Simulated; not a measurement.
# BH₂− (singlet): one geometry, many settings at distance B1–H2 = 1.547 Å

Aim: run BH₂− (singlet) at one geometry under a spread of methods and options, and see what each costs and gives.

The runs use an electronic-structure code, Gaussian basis; the settings change from run to run.

16 further runs of the same task are left out: 2 for a known fault of the program, 13 that didn't finish, 1 set aside as unsound or not needed.

### 1 The system

The geometry derives from a PBE0/def2-TZVPD stationary point (not a proven minimum). One bond is set to the value named and the two fragments are kept rigid.

3 atoms, charge -1, spin multiplicity 1.

Atoms are counted from 1 here; the program's logs count them from 0.

Bond lengths: B1–H3 1.247 Å.

### 2 CISD/def2-TZVP

The input, in.yaml:

```yaml
crystal:
  periodic: [false, false, false]
  atoms:
    - {symbol: B, position_ang: [0.000000, -0.138201, 0.018311]}
    - {symbol: H, position_ang: [0.000000, 0.835537, -1.183788]}
    - {symbol: H, position_ang: [0.000000, 0.646781, 0.987387]}
basis:
  gaussian: {orbitals: def2-TZVP, fitting: {mean_field: def2-universal-jkfit}}
total_charge: -1
correlation: {active_space: {ras: {orbitals: [3, 0, 39], electrons: 6, max_holes: 2, max_particles: 2}, fixed_orbitals: true}}
```

Launch:

```bash
> dft run in.yaml --threads 1 --pin off --events-out ev --progress --plain --max-ram 2393MiB
```

Log:

```text
Functional definition: HF
  name "HF"
  cite "Fock, Z. Phys. 61, 126 (1930) doi:10.1007/BF01340294"
  parent pbe
  exchange = exact_x
  correlation = 0
111 factors; integrals over basis functions are off by at most 9.3e-1 eV
mean field evaluation 1: about -698.3361 eV, gradient 1.2e1 eV
mean field evaluation 2: about -699.1499 eV, gradient 4.0e0 eV
mean field evaluation 4: about -699.2811 eV, gradient 3.7e-1 eV
mean field evaluation 8: about -699.2839 eV, gradient 1.1e-6 eV
mean field -699.28392725 eV, -25.6982103349 hartree, gradient 1.1e-6 eV, S^2 0.000000; 0 other end points of the search recorded, 0 dependent functions left out
reference -699.28392725 eV, -25.6982103349 hartree; 4, 4 occupied and 39, 39 virtual orbitals, 111 factors
state -702.86580458 eV, -25.8298418988 hartree
Total energy: -702.86580458 eV, -25.8298418988 hartree
```

Run time: 0.45 s. Hardware: 1 thread of Arm Neoverse V1, shared host.

From the report: 10,522 determinants.

### 3 MRCISD+Q(relaxed)(2,5)/cc-pVDZ

The input, in.yaml:

```yaml
crystal:
  periodic: [false, false, false]
  atoms:
    - {symbol: B, position_ang: [0.000000, -0.138201, 0.018311]}
    - {symbol: H, position_ang: [0.000000, 0.835537, -1.183788]}
    - {symbol: H, position_ang: [0.000000, 0.646781, 0.987387]}
basis:
  gaussian: {orbitals: cc-pVDZ}
total_charge: -1
correlation: {method: fic_mrcisd_q_relaxed, electrons: outside_noble_gas, active_space: {window: {electrons: 2, orbitals: 5}, states: [{multiplicity: 1, weights: [1, 1]}, {multiplicity: 3, weights: [1]}]}}
```

The command is unchanged.

Log (excerpt; [...] marks lines left out):

```text
Functional definition: HF
  name "HF"
  cite "Fock, Z. Phys. 61, 126 (1930) doi:10.1007/BF01340294"
  parent pbe
[...]
427 factors; integrals over basis functions are off by at most 1.4e-7 eV
[...]
mean field -698.83535360 eV, -25.6817255571 hartree, gradient 1.4e-6 eV, S^2 0.000000; 0 other end points of the search recorded, 0 dependent functions left out; unrestricted orbitals would lower it
reference -698.83535360 eV, -25.6817255571 hartree; 4, 4 occupied and 20, 20 virtual orbitals, 427 factors
state -699.41145292 eV, -25.7028968169 hartree
state -697.49128472 eV, -25.6323319370 hartree
contracted CI cycle   1: correlation 0.00000000 eV, 0.0000000000 hartree, residual 1.21e1 eV
contracted CI cycle   2: correlation -2.57894956 eV, -0.0947746482 hartree, residual 2.35e0 eV
contracted CI cycle   3: correlation -2.70882382 eV, -0.0995474394 hartree, residual 8.94e-1 eV
[...]
contracted CI cycle   2: correlation -2.54966862 eV, -0.0936985935 hartree, residual 2.24e0 eV
contracted CI cycle   3: correlation -2.67135342 eV, -0.0981704273 hartree, residual 7.89e-1 eV
contracted CI cycle   4: correlation -2.68663128 eV, -0.0987318783 hartree, residual 2.76e-1 eV
contracted CI cycle   5: correlation -2.68854611 eV, -0.0988022471 hartree, residual 9.49e-2 eV
contracted CI cycle   6: correlation -2.68878584 eV, -0.0988110569 hartree, residual 3.49e-2 eV
contracted CI cycle   7: correlation -2.68882297 eV, -0.0988124214 hartree, residual 1.33e-2 eV
contracted CI cycle   8: correlation -2.68882768 eV, -0.0988125947 hartree, residual 4.37e-3 eV
contracted CI cycle   9: correlation -2.68882816 eV, -0.0988126124 hartree, residual 1.39e-3 eV
contracted CI cycle  10: correlation -2.68882822 eV, -0.0988126144 hartree, residual 5.18e-4 eV
state -699.21458489 eV, -25.6956620499 hartree; corrected -702.07434916 eV, -25.8007564485 hartree
Total energy: -701.69192188 eV, -25.7867025051 hartree
```

Wall time 1.2 s (1 thread of Arm Neoverse V1, shared host).

From the report: 13 determinants; active occupations (of the averaged states) 1.29, 0.69, 0.01, 0.01, 0.00.

### 4 CISD/aug-cc-pVDZ

The input, in.yaml:

```yaml
crystal:
  periodic: [false, false, false]
  atoms:
    - {symbol: B, position_ang: [0.000000, -0.138201, 0.018311]}
    - {symbol: H, position_ang: [0.000000, 0.835537, -1.183788]}
    - {symbol: H, position_ang: [0.000000, 0.646781, 0.987387]}
basis:
  gaussian: {orbitals: aug-cc-pVDZ}
total_charge: -1
correlation: {active_space: {ras: {orbitals: [3, 0, 37], electrons: 6, max_holes: 2, max_particles: 2}, fixed_orbitals: true}}
output: {forces: true}
```

Same command.

Log (excerpt; [...] marks lines left out):

```text
Functional definition: HF
  name "HF"
  cite "Fock, Z. Phys. 61, 126 (1930) doi:10.1007/BF01340294"
  parent pbe
[...]
397 factors; integrals over basis functions are off by at most 1.2e-3 eV
[...]
mean field -699.27110445 eV, -25.6977391054 hartree, gradient 2.4e-6 eV, S^2 0.000000; 4 other end points of the search recorded, 0 dependent functions left out
reference -699.27110445 eV, -25.6977391054 hartree; 4, 4 occupied and 37, 37 virtual orbitals, 397 factors
state -702.69508254 eV, -25.8235679795 hartree
[...]
Total energy: -702.69508254 eV, -25.8235679795 hartree
Atom 0 at     0.000000    -0.138201     0.018311 Å, force     0.000000     0.993886    -1.854023 eV/Å
Atom 1 at     0.000000     0.835537    -1.183788 Å, force     0.000000    -1.272161     1.820108 eV/Å
Atom 2 at     0.000000     0.646781     0.987387 Å, force    -0.000000     0.278275     0.033915 eV/Å
Dipole moment:    -0.000000     0.459663     0.190392 e Å
```

Run time: 1 s. Hardware: 1 thread of Arm Neoverse V1, shared host.

From the report: 9,610 determinants.

### 5 NEVPT4(SD)(4,6)/6-31G*

The input, in.yaml:

```yaml
crystal:
  periodic: [false, false, false]
  atoms:
    - {symbol: B, position_ang: [0.000000, -0.138201, 0.018311]}
    - {symbol: H, position_ang: [0.000000, 0.835537, -1.183788]}
    - {symbol: H, position_ang: [0.000000, 0.646781, 0.987387]}
basis:
  gaussian: {orbitals: "6-31G*"}
total_charge: -1
correlation: {method: fic_nevpt4_sd, electrons: valence, active_space: {window: {electrons: 4, orbitals: 6}, states: [{multiplicity: 1, weights: [1, 1, 1, 1]}]}}
scf: {lower_state_search: off}
```

Same command.

Log (excerpt; [...] marks lines left out):

```text
Functional definition: HF
  name "HF"
  cite "Fock, Z. Phys. 61, 126 (1930) doi:10.1007/BF01340294"
  parent pbe
[...]
334 factors; integrals over basis functions are off by at most 1.5e-7 eV
[...]
mean field -698.16774668 eV, -25.6571914555 hartree, gradient 2.1e-6 eV, S^2 0.000000; 0 other end points of the search recorded, 0 dependent functions left out
reference -698.16774668 eV, -25.6571914555 hartree; 4, 4 occupied and 15, 15 virtual orbitals, 334 factors
state -699.10780154 eV, -25.6917378341 hartree
state -697.17995093 eV, -25.6208906311 hartree
state -694.53216303 eV, -25.5235862206 hartree
state -693.35625546 eV, -25.4803724144 hartree
state -699.10780154 eV, -25.6917378341 hartree; corrected -700.88097831 eV, -25.7569008786 hartree
state -697.17995093 eV, -25.6208906311 hartree; corrected -699.05028097 eV, -25.6896239924 hartree
state -694.53216303 eV, -25.5235862206 hartree; corrected -696.50941488 eV, -25.5962488856 hartree
state -693.35625546 eV, -25.4803724144 hartree; corrected -695.65683418 eV, -25.5649171231 hartree
Total energy: -698.02437708 eV, -25.6519227199 hartree
Checks for a lower state left out: stability, starts, cluster_reference, orbital_swaps, neighbouring_geometries, increment
```

Wall time 0.69 s (1 thread of Arm Neoverse V1, shared host).

From the report: 225 determinants; active occupations (of the averaged states) 1.71, 1.23, 1.00, 0.05, 0.01, 0.01.

### 6 All runs side by side

| level | correlated | functions | energy (eV) | time |
| --- | --- | --- | --- | --- |
| CISD/def2-TZVP | outside noble gas | 43 | -702.8658 | 0.45 s |
| MRCISD+Q(relaxed)(2,5)/cc-pVDZ (mean of several states) | outside noble gas | 24 | -701.6919 | 1.2 s |
| CISD/aug-cc-pVDZ | valence | 41 | -702.6951 | 1 s |
| NEVPT4(SD)(4,6)/6-31G* (mean of several states) | valence | 19 | -698.0244 | 0.69 s |

### 7 Outcome

| quantity | value |
| --- | --- |
| runs | 4 |
| quickest | CISD/def2-TZVP, 0.45 s |
| slowest | MRCISD+Q(relaxed)(2,5)/cc-pVDZ (mean of several states), 1.2 s |

In words: Total energies in different bases, with other cores or another treatment of relativity can't be set against each other. MRCISD+Q(relaxed)(2,5)/cc-pVDZ (mean of several states) took 3 times as long as CISD/def2-TZVP; the jobs differ in more than the method.
